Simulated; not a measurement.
Si2W (MoSi2 or CaC2 type, space group No. 139) is relaxed with DFT-LDA with PAW potentials. What lattice parameters of the conventional cell result?

a = 3.186 Å, c = 7.772 Å.

Give the free coordinates with the occupied sites.

In one choice of origin and axes:

```json
[
 {"atom": "Si", "site": "4e", "symmetry": "4mm", "x": "0.0000", "y": "0.0000", "z": "0.3347"},
 {"atom": "W", "site": "2a", "symmetry": "4/mmm", "x": "0.0000", "y": "0.0000", "z": "0.0000"}
]
```

Is it a metal or does it have a gap at this level?

No gap at this level.

Measured, for comparison: a (Å) 3.214 [temperature not stated; as given in Orest Pavlosiuk, Przemysław Wojciech Swatek, Jian-Ping Wang et al., Physical review. B. (2022), arXiv:2202.05362] against 3.186; c (Å) 7.831 [temperature not stated; as given in Orest Pavlosiuk, Przemysław Wojciech Swatek, Jian-Ping Wang et al., Physical review. B. (2022), arXiv:2202.05362] against 7.772. The calculation is for a static lattice.

Space group I4/mmm (MoSi2 or CaC2 type). The LDA relaxation kept the symmetry of its start. No spin polarisation was allowed. Scalar-relativistic: spin–orbit coupling is off unless named, which matters more the heavier the elements.

Potentials: the earlier of the program's two PAW sets. The files were generated under PBE; for other functionals the program regenerates the frozen cores, and for LDA and PBEsol the local potential too.
